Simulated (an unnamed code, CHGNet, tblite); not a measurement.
Zinc-blende GaP, lattice parameter a

Reference value: 5.439 Å (measured, static lattice: zero-point anharmonic expansion removed; as tabulated in Mejia-Rodriguez and Trickey (2018), arXiv:1807.09216).

```csv
level (code),value (Å),error (%)
GFN1-xTB (tblite),5.658,+4.03
CHGNet 0.3.0 (CHGNet),5.502,+1.16
PBE (unnamed code),5.506,+1.23
r²SCAN (unnamed code),5.451,+0.22
PBE0 (unnamed code),5.460,+0.39
```

The best agreement in this table is that of r²SCAN (+0.22 %). Farthest off: GFN1-xTB (+4.03 %). Within 2 %: CHGNet 0.3.0, PBE, r²SCAN, PBE0. The least costly first-principles kind among them: DFT without exact exchange (PBE, r²SCAN). All 5 levels lie above the reference.

GFN1-xTB: the method was fitted mainly to molecules. GFN1-xTB: this level closes the gap of the solid. GFN1-xTB: the run uses a supercell at the zone centre in place of a k mesh. Cutoffs and k meshes differ between the levels. The unnamed code's density-functional and Hartree–Fock values are scalar-relativistic unless marked +SOC, with PAW data made under PBE.

Machine-learned potentials (CHGNet 0.3.0) are trained on DFT data, which may include these solids.

Differences are worked out from the printed values.

The unnamed code is an electronic-structure program.
